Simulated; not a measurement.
# AlP (triplet): correlated methods under varied settings at distance Al1–P2 = 7.623 Å

What do other methods and options give for AlP (triplet) at this geometry, and how long do they take?

Method: the settings change from run to run; program: unnamed code, Gaussian basis.

19 further runs of the same task are left out: 1 for a known fault of the program, 11 that didn't finish, 7 set aside as unsound or not needed.

### 1 The system

The geometry derives from a PBE0/def2-TZVP stationary point (not a proven minimum). One bond is set to the value named and the two fragments are kept rigid.

2 atoms, charge 0, spin multiplicity 3.

Atoms are counted from 1 here; the program's logs count them from 0.

No contacts short enough for the rule that draws bonds.

### 2 BCCD on UHF/def2-SVPD

Input file in.yaml:

```yaml
crystal:
  periodic: [false, false, false]
  atoms:
    - {symbol: Al, position_ang: [0.000000, 0.000000, 0.000000]}
    - {symbol: P, position_ang: [0.000000, 0.000000, 7.623000]}
basis:
  gaussian: {orbitals: def2-SVPD}
magnetization: {spin_polarized: true, initial_magnetization: 2}
correlation: {method: bccd, electrons: valence, diis_vectors: 12}
accuracy: high
scf: {lower_state_search: full}
```

Run with:

```bash
$ dft run in.yaml --threads 1 --pin off --events-out ev --progress --plain --max-ram 2393MiB
```

Log, shortened:

```text
Functional definition: HF
  name "HF"
  cite "Fock, Z. Phys. 61, 126 (1930) doi:10.1007/BF01340294"
  parent pbe
[...]
674 factors; integrals over basis functions are off by at most 3.1e-9 eV
[...]
mean field -15847.60684750 eV, -582.3888097517 hartree, gradient 2.5e-8 eV, S^2 3.018221; 43 other end points of the search recorded, 0 dependent functions left out
determinant -15847.60684750 eV, -582.3888097517 hartree, with singles and doubles -15851.23261384 eV, -582.5220542074 hartree
determinant -15847.60650225 eV, -582.3887970641 hartree, with singles and doubles -15851.23200949 eV, -582.5220319977 hartree
determinant -15846.75033100 eV, -582.3573333510 hartree, with singles and doubles -15850.39403503 eV, -582.4912370046 hartree
determinant -15846.75018337 eV, -582.3573279259 hartree, with singles and doubles -15850.39490469 eV, -582.4912689638 hartree
determinant -15846.75013615 eV, -582.3573261906 hartree, with singles and doubles -15850.37314759 eV, -582.4904694050 hartree
determinant -15846.74987661 eV, -582.3573166526 hartree, with singles and doubles -15850.37307762 eV, -582.4904668338 hartree
determinant -15846.74983098 eV, -582.3573149757 hartree, with singles and doubles -15850.39377928 eV, -582.4912276058 hartree
determinant -15845.13548716 eV, -582.2979889345 hartree, with singles and doubles -15849.15519434 eV, -582.4457104489 hartree
[...]
determinant -15845.12738250 eV, -582.2976910939 hartree, with singles and doubles -15849.15069344 eV, -582.4455450438 hartree
determinant -15845.12644187 eV, -582.2976565264 hartree, with singles and doubles -15849.15009031 eV, -582.4455228793 hartree
determinant -15845.12605140 eV, -582.2976421769 hartree, with singles and doubles -15849.15037662 eV, -582.4455334009 hartree
determinant -15844.39839262 eV, -582.2709012099 hartree, with singles and doubles -15847.06892515 eV, -582.3690414701 hartree
determinant -15844.39818378 eV, -582.2708935353 hartree, with singles and doubles -15847.06917265 eV, -582.3690505654 hartree
determinant -15844.39813294 eV, -582.2708916666 hartree, with singles and doubles -15847.06920571 eV, -582.3690517804 hartree
determinant -15844.36574388 eV, -582.2697013907 hartree, with singles and doubles -15847.89372368 eV, -582.3993522569 hartree
determinant -15847.60684750 eV, -582.3888097517 hartree, with singles and doubles -15851.21192543 eV, -582.5212939223 hartree
determinant -15847.60650225 eV, -582.3887970641 hartree, with singles and doubles -15851.21136086 eV, -582.5212731746 hartree
10 core orbitals not correlated: weight in the atoms' cores, before any rotation towards them, 1.000 or more for the frozen orbitals, at most 0.000 for the correlated occupied ones
reference -15847.60684750 eV, -582.3888097517 hartree; 5, 3 occupied and 33, 35 virtual orbitals, 674 factors
second order -2.67491039 eV of doubles, -0.00000000 eV of singles
cycle   1  -3.60406540 eV  change    1.0e-3 eV  update   1.7e-3
[...]
cycle  17  -3.60239328 eV  change   3.9e-10 eV  update  9.3e-10
Total energy: -15851.20924077 eV, -582.5211952629 hartree
```

Wall time 27 s (1 thread of Arm Neoverse V1, shared host).

From the report: ⟨S²⟩ of the determinant 3.018 (pure triplet: 2.00); correlation -3.6024 eV; largest double amplitude 0.12. The determinant is far from a pure spin state, so its energy mixes those of several spin states (harmless only where they are near-degenerate, as at dissociation).

### 3 NEVPT2(4,3)/cc-pVDZ

Input file in.yaml:

```yaml
crystal:
  periodic: [false, false, false]
  atoms:
    - {symbol: Al, position_ang: [0.000000, 0.000000, 0.000000]}
    - {symbol: P, position_ang: [0.000000, 0.000000, 7.623000]}
basis:
  gaussian: {orbitals: cc-pVDZ, point_charges: [{charge: -0.50, position_ang: [4.249, 0.861, -0.174]}]}
magnetization: {spin_polarized: false, initial_magnetization: 2}
correlation: {method: sc_nevpt2, electrons: outside_noble_gas, active_space: {window: {electrons: 4, orbitals: 3}}}
accuracy: high
```

The command is unchanged.

Log, shortened:

```text
Functional definition: HF
  name "HF"
  cite "Fock, Z. Phys. 61, 126 (1930) doi:10.1007/BF01340294"
  parent pbe
[...]
606 factors; integrals over basis functions are off by at most 2.8e-9 eV
[...]
mean field -15850.33969536 eV, -582.4892400584 hartree, gradient 1.5e-8 eV, S^2 2.000000; 26 other end points of the search recorded, 0 dependent functions left out
reference -15850.33969536 eV, -582.4892400584 hartree; 15, 13 occupied and 21, 23 virtual orbitals, 606 factors
state -15850.33969536 eV, -582.4892400584 hartree
state -15850.33969536 eV, -582.4892400584 hartree; corrected -15853.16238191 eV, -582.5929718759 hartree
state -15849.47733187 eV, -582.4575487847 hartree
state -15849.47733187 eV, -582.4575487847 hartree; corrected -15853.17177749 eV, -582.5933171571 hartree
state -15849.47733187 eV, -582.4575487847 hartree; corrected -15853.17177749 eV, -582.5933171571 hartree
WARN: 1 active orbitals are nearly empty or full. The corrections depend on them more than the energy does, and are more stable in an active space without them
WARN: the results are in doubt because another end's mean lies 0.862 eV lower, and its corrected mean 0.009 eV higher
Total energy: -15853.17177749 eV, -582.5933171571 hartree
In doubt: another end's mean lies 0.862 eV lower, and its corrected mean 0.009 eV higher
```

Run time: 8.5 s. Hardware: 1 thread of Arm Neoverse V1, shared host.

From the report: 9 determinants; active occupations 2.00, 1.00, 1.00. Mind the lines of doubt at the end of the log.

### 4 CCSD on UHF/cc-pVTZ-DK

Input file in.yaml:

```yaml
crystal:
  periodic: [false, false, false]
  atoms:
    - {symbol: Al, position_ang: [0.000000, 0.000000, 0.000000]}
    - {symbol: P, position_ang: [0.000000, 0.000000, 7.623000]}
basis:
  gaussian: {orbitals: cc-pVTZ-DK}
magnetization: {spin_polarized: true, initial_magnetization: 2}
correlation: {method: ccsd, electrons: outside_noble_gas}
scf: {lower_state_search: light}
```

The command is unchanged.

Log, shortened:

```text
Functional definition: HF
  name "HF"
  cite "Fock, Z. Phys. 61, 126 (1930) doi:10.1007/BF01340294"
  parent pbe
[...]
409 factors; integrals over basis functions are off by at most 6.4e-5 eV
[...]
mean field -15887.26407979 eV, -583.8461861578 hartree, gradient 1.4e-10 eV, S^2 3.019728; 32 other end points of the search recorded, 0 dependent functions left out
determinant -15887.26407979 eV, -583.8461861578 hartree, with singles and doubles -15891.44803388 eV, -583.9999436348 hartree
determinant -15887.26394451 eV, -583.8461811866 hartree, with singles and doubles -15891.44753011 eV, -583.9999251216 hartree
determinant -15886.51210278 eV, -583.8185515124 hartree, with singles and doubles -15890.68807069 eV, -583.9720155027 hartree
determinant -15886.51210022 eV, -583.8185514183 hartree, with singles and doubles -15890.68692967 eV, -583.9719735710 hartree
[...]
determinant -15884.89837901 eV, -583.7592482579 hartree, with singles and doubles -15889.64366144 eV, -583.9336341708 hartree
determinant -15884.89497289 eV, -583.7591230851 hartree, with singles and doubles -15889.64276955 eV, -583.9336013943 hartree
determinant -15887.26407979 eV, -583.8461861578 hartree, with singles and doubles -15891.39560470 eV, -583.9980168979 hartree
determinant -15887.26394451 eV, -583.8461811866 hartree, with singles and doubles -15891.39531444 eV, -583.9980062309 hartree
10 core orbitals not correlated: weight in the atoms' cores, before any rotation towards them, 1.000 or more for the frozen orbitals, at most 0.000 for the correlated occupied ones
reference -15887.26407979 eV, -583.8461861578 hartree; 5, 3 occupied and 53, 55 virtual orbitals, 409 factors
second order -3.24137271 eV of doubles, -0.00000000 eV of singles
cycle   1  -4.13152378 eV  change    1.1e-6 eV  update   2.1e-6
Total energy: -15891.39560356 eV, -583.9980168562 hartree
Relativity: scalar
```

Wall time 29 s (1 thread of Arm Neoverse V1, shared host).

From the report: ⟨S²⟩ of the determinant 3.020 (pure triplet: 2.00); correlation -4.1315 eV; T1 0.012; largest double amplitude 0.10. The determinant is far from a pure spin state, so its energy mixes those of several spin states (harmless only where they are near-degenerate, as at dissociation).

### 5 CCSDT on ROHF/6-31G*

Input file in.yaml:

```yaml
crystal:
  periodic: [false, false, false]
  atoms:
    - {symbol: Al, position_ang: [0.000000, 0.000000, 0.000000]}
    - {symbol: P, position_ang: [0.000000, 0.000000, 7.623000]}
basis:
  gaussian: {orbitals: "6-31G*"}
magnetization: {spin_polarized: false, initial_magnetization: 2}
correlation: {method: ccsdt, electrons: outside_noble_gas, diis_vectors: 12}
```

Launched as before.

Log, shortened:

```text
Functional definition: HF
  name "HF"
  cite "Fock, Z. Phys. 61, 126 (1930) doi:10.1007/BF01340294"
  parent pbe
[...]
521 factors; integrals over basis functions are off by at most 4.3e-8 eV
[...]
mean field -15849.31500644 eV, -582.4515834351 hartree, gradient 5.0e-11 eV, S^2 2.000000; 36 other end points of the search recorded, 0 dependent functions left out
[...]
determinant -15849.31500644 eV, -582.4515834351 hartree, with singles and doubles -15853.03382420 eV, -582.5882474670 hartree
determinant -15849.31270721 eV, -582.4514989400 hartree, with singles and doubles -15853.03509860 eV, -582.5882943003 hartree
determinant -15849.31180091 eV, -582.4514656340 hartree, with singles and doubles -15853.03460478 eV, -582.5882761527 hartree
determinant -15849.31006656 eV, -582.4514018980 hartree, with singles and doubles -15853.03354576 eV, -582.5882372346 hartree
[...]
determinant -15847.37939238 eV, -582.3804509303 hartree, with singles and doubles -15853.59939370 eV, -582.6090317628 hartree
determinant -15847.37939238 eV, -582.3804509303 hartree, with singles and doubles -15855.08212436 eV, -582.6635211095 hartree
unrestricted determinant -15851.91646369 eV, -582.5471852259 hartree, S^2 3.0071
10 core orbitals not correlated: weight in the atoms' cores, before any rotation towards them, 1.000 or more for the frozen orbitals, at most 0.000 for the correlated occupied ones
reference -15848.09142087 eV, -582.4066174949 hartree; 5, 3 occupied and 23, 25 virtual orbitals, 521 factors
second order -4.96547727 eV of doubles, -0.13131616 eV of singles
cycle   1  -6.99692578 eV  change    2.9e-6 eV  update   3.4e-2
[...]
cycle  18  -7.04733107 eV  change    1.6e-7 eV  update   9.6e-8
WARN: the results are in doubt because among natural orbitals the method converges to other amplitudes
Total energy: -15855.13875194 eV, -582.6656021348 hartree
In doubt: among natural orbitals the method converges to other amplitudes
```

Run time: 25 s. Hardware: 1 thread of Arm Neoverse V1, shared host.

From the report: correlation -7.0473 eV; T1 0.444; largest double amplitude 0.14. The program marks this result as in doubt; its last lines say why.

### 6 BCCD(T) on UHF/def2-SVP

Input file in.yaml:

```yaml
crystal:
  periodic: [false, false, false]
  atoms:
    - {symbol: Al, position_ang: [0.000000, 0.000000, 0.000000]}
    - {symbol: P, position_ang: [0.000000, 0.000000, 7.623000]}
basis:
  gaussian: {orbitals: def2-SVP, point_charges: [{charge: 0.50, position_ang: [4.062, 0.621, 0.622]}]}
magnetization: {spin_polarized: true, initial_magnetization: 2}
correlation: {method: bccd_t, electrons: valence}
```

Launched as before.

Log, shortened:

```text
Functional definition: HF
  name "HF"
  cite "Fock, Z. Phys. 61, 126 (1930) doi:10.1007/BF01340294"
  parent pbe
[...]
316 factors; integrals over basis functions are off by at most 6.0e-5 eV
[...]
mean field -15847.73707086 eV, -582.3935953720 hartree, gradient 7.0e-6 eV, S^2 3.008157; 31 other end points of the search recorded, 0 dependent functions left out
determinant -15847.73707086 eV, -582.3935953720 hartree, with singles and doubles -15851.04210892 eV, -582.5150532804 hartree
determinant -15847.51329927 eV, -582.3853719178 hartree, with singles and doubles -15850.83270923 eV, -582.5073579839 hartree
determinant -15847.51299366 eV, -582.3853606867 hartree, with singles and doubles -15850.83249639 eV, -582.5073501621 hartree
determinant -15846.81841724 eV, -582.3598354741 hartree, with singles and doubles -15850.22602779 eV, -582.4850628522 hartree
[...]
determinant -15847.73707086 eV, -582.3935953720 hartree, with singles and doubles -15851.04267736 eV, -582.5150741702 hartree
determinant -15847.51329927 eV, -582.3853719178 hartree, with singles and doubles -15850.83382204 eV, -582.5073988789 hartree
determinant -15847.51299366 eV, -582.3853606867 hartree, with singles and doubles -15850.83360079 eV, -582.5073907480 hartree
10 core orbitals not correlated: weight in the atoms' cores, before any rotation towards them, 1.000 or more for the frozen orbitals, at most 0.000 for the correlated occupied ones
reference -15847.73707086 eV, -582.3935953720 hartree; 5, 3 occupied and 21, 23 virtual orbitals, 316 factors
second order -2.45250330 eV of doubles, -0.00000000 eV of singles
cycle   1  -3.30475853 eV  change    8.5e-4 eV  update   2.1e-3
[...]
cycle   6  -3.30316623 eV  change    6.7e-8 eV  update   3.9e-6
perturbative correction -0.04491062 eV, -0.0016504350 hartree
Total energy: -15851.08514771 eV, -582.5166349268 hartree
```

It took 7 s on 1 thread of Arm Neoverse V1, shared host.

From the report: ⟨S²⟩ of the determinant 3.008 (pure triplet: 2.00); correlation -3.3481 eV; largest double amplitude 0.11. The determinant is far from a pure spin state, so its energy mixes those of several spin states (harmless only where they are near-degenerate, as at dissociation).

(Continued in part 2 of 2.)
